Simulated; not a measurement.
# PH (triplet): wave-function methods side by side at distance P1–H2 = 1.148 Å, aug-cc-pVDZ, part 2 of 2

Gaussian basis; aug-cc-pVDZ, core rule «outside noble gas», up to 5 orbitals frozen.

### Step 10. CASSCF and NEVPT2, 4 electrons in 4 orbitals

The input, in.yaml:

```yaml
crystal:
  periodic: [false, false, false]
  atoms:
    - {symbol: P, position_ang: [0.000000, 0.000000, 0.000000]}
    - {symbol: H, position_ang: [0.000000, 0.000000, 1.148000]}
basis:
  gaussian: {orbitals: aug-cc-pVDZ}
magnetization: {spin_polarized: false, initial_magnetization: 2}
correlation: {method: sc_nevpt2, electrons: outside_noble_gas, active_space: {window: {electrons: 4, orbitals: 4}}}
```

Command:

```sh
$ dft run in.yaml --threads 1 --pin off --events-out ev --progress --plain --max-ram 2393MiB
```

What it wrote, cut to the lines that bear on the results:

```text
Functional definition: HF
  name "HF"
  cite "Fock, Z. Phys. 61, 126 (1930) doi:10.1007/BF01340294"
  parent pbe
[...]
365 factors; integrals over basis functions are off by at most 2.7e-4 eV
[...]
mean field -9285.38786915 eV, -341.2317103293 hartree, gradient 2.2e-6 eV, S^2 2.000000; 0 other end points of the search recorded, 0 dependent functions left out
reference -9285.38786915 eV, -341.2317103293 hartree; 9, 7 occupied and 27, 29 virtual orbitals, 365 factors
state -9285.78224684 eV, -341.2462034420 hartree
state -9285.78224684 eV, -341.2462034420 hartree; corrected -9287.88064730 eV, -341.3233182367 hartree
state -9285.71419592 eV, -341.2437026170 hartree
state -9285.71419592 eV, -341.2437026170 hartree; corrected -9287.83448513 eV, -341.3216218081 hartree
state -9285.78224684 eV, -341.2462034420 hartree; corrected -9287.88064730 eV, -341.3233182367 hartree
the orbitals are reached from a further start. From the first start the search ends at -9285.71419370 eV, -341.2437025352 hartree
Total energy: -9287.88064730 eV, -341.3233182367 hartree
```

Wall time 1.8 s (1 thread of Intel Xeon at 2.50GHz, shared host).

From the report: 10 determinants; active occupations 1.98, 1.00, 1.00, 0.02.

### Step 11. CASSCF and MRCISD+Q, 6 electrons in 5 orbitals

The input, in.yaml:

```yaml
crystal:
  periodic: [false, false, false]
  atoms:
    - {symbol: P, position_ang: [0.000000, 0.000000, 0.000000]}
    - {symbol: H, position_ang: [0.000000, 0.000000, 1.148000]}
basis:
  gaussian: {orbitals: aug-cc-pVDZ}
magnetization: {spin_polarized: false, initial_magnetization: 2}
correlation: {method: fic_mrcisd_q, electrons: outside_noble_gas, active_space: {window: {electrons: 6, orbitals: 5}, shells: [{species: H, l: s, shell: 1}, {species: P, l: s, shell: 3}, {species: P, l: p, shell: 3}]}}
```

The command is unchanged.

What it wrote, cut to the lines that bear on the results:

```text
Functional definition: HF
  name "HF"
  cite "Fock, Z. Phys. 61, 126 (1930) doi:10.1007/BF01340294"
  parent pbe
[...]
587 factors; integrals over basis functions are off by at most 1.8e-7 eV
[...]
mean field -9285.38787880 eV, -341.2317106838 hartree, gradient 2.3e-6 eV, S^2 2.000000; 0 other end points of the search recorded, 0 dependent functions left out
reference -9285.38787880 eV, -341.2317106838 hartree; 9, 7 occupied and 27, 29 virtual orbitals, 587 factors
state -9285.87285970 eV, -341.2495334032 hartree
contracted CI cycle   1: correlation 0.00000000 eV, 0.0000000000 hartree, residual 1.19e1 eV
contracted CI cycle   2: correlation -2.47641665 eV, -0.0910066333 hartree, residual 2.02e0 eV
contracted CI cycle   3: correlation -2.55092317 eV, -0.0937446975 hartree, residual 3.70e-1 eV
contracted CI cycle   4: correlation -2.55368202 eV, -0.0938460834 hartree, residual 7.98e-2 eV
contracted CI cycle   5: correlation -2.55381463 eV, -0.0938509566 hartree, residual 1.70e-2 eV
contracted CI cycle   6: correlation -2.55382002 eV, -0.0938511547 hartree, residual 3.34e-3 eV
contracted CI cycle   7: correlation -2.55382024 eV, -0.0938511627 hartree, residual 6.89e-4 eV
state -9285.87285970 eV, -341.2495334032 hartree; corrected -9288.56963120 eV, -341.3486379279 hartree
Total energy: -9288.56963120 eV, -341.3486379279 hartree
Checks for a lower state left out: starts, orbital_swaps
```

Wall time 2 s (1 thread of Intel Xeon at 2.50GHz, shared host).

From the report: 24 determinants; active occupations 1.99, 1.98, 1.00, 1.00, 0.03.

### Step 12. CASSCF and NEVPT4(SD), 6 electrons in 5 orbitals

The input, in.yaml:

```yaml
crystal:
  periodic: [false, false, false]
  atoms:
    - {symbol: P, position_ang: [0.000000, 0.000000, 0.000000]}
    - {symbol: H, position_ang: [0.000000, 0.000000, 1.148000]}
basis:
  gaussian: {orbitals: aug-cc-pVDZ}
magnetization: {spin_polarized: false, initial_magnetization: 2}
correlation: {method: fic_nevpt4_sd, electrons: outside_noble_gas, active_space: {window: {electrons: 6, orbitals: 5}, shells: [{species: H, l: s, shell: 1}, {species: P, l: s, shell: 3}, {species: P, l: p, shell: 3}]}}
```

The command is unchanged.

What it wrote:

```text
Functional definition: HF
  name "HF"
  cite "Fock, Z. Phys. 61, 126 (1930) doi:10.1007/BF01340294"
  parent pbe
  exchange = exact_x
  correlation = 0
587 factors; integrals over basis functions are off by at most 1.8e-7 eV
mean field evaluation 1: about -9285.0807 eV, gradient 6.6e0 eV
mean field evaluation 2: about -9285.0808 eV, gradient 6.6e0 eV
mean field evaluation 4: about -9285.3854 eV, gradient 5.4e-1 eV
mean field evaluation 8: about -9285.3879 eV, gradient 1.1e-4 eV
mean field -9285.38787880 eV, -341.2317106838 hartree, gradient 2.3e-6 eV, S^2 2.000000; 0 other end points of the search recorded, 0 dependent functions left out
reference -9285.38787880 eV, -341.2317106838 hartree; 9, 7 occupied and 27, 29 virtual orbitals, 587 factors
state -9285.87285970 eV, -341.2495334032 hartree
state -9285.87285970 eV, -341.2495334032 hartree; corrected -9288.49385961 eV, -341.3458533735 hartree
Total energy: -9288.49385961 eV, -341.3458533735 hartree
Checks for a lower state left out: starts, orbital_swaps
```

Wall time 1.8 s (1 thread of Intel Xeon at 2.50GHz, shared host).

From the report: 24 determinants; active occupations 1.99, 1.98, 1.00, 1.00, 0.03.

### Step 13. CASSCF and NEVPT2, 6 electrons in 5 orbitals

The input, in.yaml:

```yaml
crystal:
  periodic: [false, false, false]
  atoms:
    - {symbol: P, position_ang: [0.000000, 0.000000, 0.000000]}
    - {symbol: H, position_ang: [0.000000, 0.000000, 1.148000]}
basis:
  gaussian: {orbitals: aug-cc-pVDZ}
magnetization: {spin_polarized: false, initial_magnetization: 2}
correlation: {method: sc_nevpt2, electrons: outside_noble_gas, active_space: {window: {electrons: 6, orbitals: 5}, shells: [{species: H, l: s, shell: 1}, {species: P, l: s, shell: 3}, {species: P, l: p, shell: 3}]}}
```

Launched as before.

What it wrote:

```text
Functional definition: HF
  name "HF"
  cite "Fock, Z. Phys. 61, 126 (1930) doi:10.1007/BF01340294"
  parent pbe
  exchange = exact_x
  correlation = 0
587 factors; integrals over basis functions are off by at most 1.8e-7 eV
mean field evaluation 1: about -9285.0807 eV, gradient 6.6e0 eV
mean field evaluation 2: about -9285.0808 eV, gradient 6.6e0 eV
mean field evaluation 4: about -9285.3854 eV, gradient 5.4e-1 eV
mean field evaluation 8: about -9285.3879 eV, gradient 1.1e-4 eV
mean field -9285.38787880 eV, -341.2317106838 hartree, gradient 2.3e-6 eV, S^2 2.000000; 0 other end points of the search recorded, 0 dependent functions left out
reference -9285.38787880 eV, -341.2317106838 hartree; 9, 7 occupied and 27, 29 virtual orbitals, 587 factors
state -9285.87285970 eV, -341.2495334032 hartree
state -9285.87285970 eV, -341.2495334032 hartree; corrected -9287.84685227 eV, -341.3220762923 hartree
Total energy: -9287.84685227 eV, -341.3220762923 hartree
Checks for a lower state left out: starts, orbital_swaps
```

Wall time 1.3 s (1 thread of Intel Xeon at 2.50GHz, shared host).

From the report: 24 determinants; active occupations 1.99, 1.98, 1.00, 1.00, 0.03.

### Step 14. Full CI

The input, in.yaml:

```yaml
crystal:
  periodic: [false, false, false]
  atoms:
    - {symbol: P, position_ang: [0.000000, 0.000000, 0.000000]}
    - {symbol: H, position_ang: [0.000000, 0.000000, 1.148000]}
basis:
  gaussian: {orbitals: aug-cc-pVDZ}
magnetization: {spin_polarized: false, initial_magnetization: 2}
correlation: {method: fci, electrons: outside_noble_gas}
```

Same command.

What it wrote:

```text
Functional definition: HF
  name "HF"
  cite "Fock, Z. Phys. 61, 126 (1930) doi:10.1007/BF01340294"
  parent pbe
  exchange = exact_x
  correlation = 0
587 factors; integrals over basis functions are off by at most 1.8e-7 eV
mean field evaluation 1: about -9285.0807 eV, gradient 6.6e0 eV
mean field evaluation 2: about -9285.0808 eV, gradient 6.6e0 eV
mean field evaluation 4: about -9285.3854 eV, gradient 5.4e-1 eV
mean field evaluation 8: about -9285.3879 eV, gradient 1.1e-4 eV
mean field -9285.38787880 eV, -341.2317106838 hartree, gradient 2.3e-6 eV, S^2 2.000000; 0 other end points of the search recorded, 0 dependent functions left out
mean field evaluation 16: about -9285.5706 eV, gradient 1.9e-1 eV
5 core orbitals not correlated: weight in the atoms' cores, before any rotation towards them, 1.000 or more for the frozen orbitals, at most 0.000 for the correlated occupied ones
reference -9285.38787880 eV, -341.2317106838 hartree; 4, 2 occupied and 27, 29 virtual orbitals, 587 factors
state -9288.56155084 eV, -341.3483409802 hartree
Total energy: -9288.56155084 eV, -341.3483409802 hartree
```

It took 95 s on 1 thread of Intel Xeon at 2.50GHz, shared host; peak memory 0.59 GiB.

From the report: 5,037,396 determinants, symmetry A2.

### Step 15. Natural occupations

Natural occupations of the FCI state about the gap (report; correlated orbitals 1 to 10): 1.964, 1.935, 0.990, 0.990, 0.029, 0.015, 0.015, 0.013, 0.013, 0.009. The count of effectively unpaired electrons, Σ n²(2 − n)², is 2.03; a single determinant of this spin has 2.

### Step 16. All levels against the top one

The yardstick is full CI for this spin, exact in this basis with these frozen cores. Rows without a time come out of other runs: HF, MP2 and CCSD of CCSD(T), CCSDT of CCSDT(Q), CASSCF and MRCISD of the multireference runs. The times of RCCSD(T), UCCSD(T) include forces.

Differences are taken before rounding.

| method | energy from the lowest RHF (kJ/mol) | from FCI (kJ/mol) | time |
| --- | --- | --- | --- |
| RHF | 0.0 | +306.2 |  |
| UHF | -17.7 | +288.5 |  |
| RMP2 | -242.5 | +63.7 |  |
| UMP2 | -239.5 | +66.7 |  |
| CISD | -290.6 | +15.6 | 1.6 s |
| RCCSD | -298.2 | +8.0 |  |
| UCCSD | -298.6 | +7.6 |  |
| RCCSD(T) | -304.5 | +1.7 | 2.7 s |
| UCCSD(T) | -304.6 | +1.6 | 2.7 s |
| BCCD(T) | -304.5 | +1.7 | 1.8 s |
| RCCSDT | -305.9 | +0.3 |  |
| UCCSDT | -306.0 | +0.2 |  |
| RCCSDT(Q) | -306.2 | 0.0 | 8 s |
| UCCSDT(Q) | -306.2 | 0.0 | 6.5 s |
| CASSCF pair | -38.1 | +268.2 |  |
| NEVPT2 pair | -240.5 | +65.7 | 1.8 s |
| CASSCF valence | -46.8 | +259.4 |  |
| NEVPT2 valence | -237.3 | +69.0 | 1.3 s |
| NEVPT4(SD) valence | -299.7 | +6.5 | 1.8 s |
| MRCISD valence | -293.2 | +13.0 |  |
| MRCISD+Q valence | -307.0 | -0.8 | 2 s |
| FCI | -306.2 | 0 | 95 s |

Among the levels timed on like hardware and quicker than the yardstick, those that no quicker one beats, quickest first: NEVPT2 valence (1.3 s, +69.0 kJ/mol); CISD (1.6 s, +15.6 kJ/mol); NEVPT4(SD) valence (1.8 s, +6.5 kJ/mol); BCCD(T) (1.8 s, +1.7 kJ/mol); MRCISD+Q valence (2 s, -0.8 kJ/mol); UCCSDT(Q) (6.5 s, 0.0 kJ/mol).

Not comparable, so not listed: CASSCF and MRCISD+Q, 4 electrons in 4 orbitals (they don't share determinant, frozen orbitals or solution with the rows shown, or repeat one).

### Step 17. Results

What follows sums up all 2 parts.

```
                         quantity                                                                                value
         FCI below the RHF energy                                                                           -3.1737 eV
                    RMP2 from FCI                                                                         +63.7 kJ/mol
                    UMP2 from FCI                                                                         +66.7 kJ/mol
                   RCCSD from FCI                                                                          +8.0 kJ/mol
                RCCSD(T) from FCI                                                                          +1.7 kJ/mol
                UCCSD(T) from FCI                                                                          +1.6 kJ/mol
               RCCSDT(Q) from FCI                                                                           0.0 kJ/mol
               UCCSDT(Q) from FCI                                                                           0.0 kJ/mol
             NEVPT2 pair from FCI                                                                         +65.7 kJ/mol
          NEVPT2 valence from FCI                                                                         +69.0 kJ/mol
      NEVPT4(SD) valence from FCI                                                                          +6.5 kJ/mol
levels within 1 kcal/mol (43 meV)  RCCSD(T), UCCSD(T), BCCD(T), RCCSDT, UCCSDT, RCCSDT(Q), UCCSDT(Q), MRCISD+Q valence
                    T1 diagnostic                                                                                0.020
   effectively unpaired electrons                                                                                 2.03
```

In words: RCCSD(T) lands +1.7 kJ/mol from the yardstick (0.6 % of the correlation energy). MRCISD+Q valence falls below full CI: the +Q correction isn't variational, and the cores differ from full CI's. One determinant dominates. Of the multireference levels listed MRCISD+Q valence comes nearest in total energy (-0.8 kJ/mol), which doesn't show that its space is the better one. These misses are within one basis, not against nature; the frozen cores of restricted and unrestricted runs differ, which can shift their rows.

UCCSDT(Q) reaches 0.0 kJ/mol from the reference in 6.5 s, where FCI took 95 s; the quickest level in the cost chart, NEVPT2 valence, takes 1.3 s and misses by 69.0 kJ/mol.
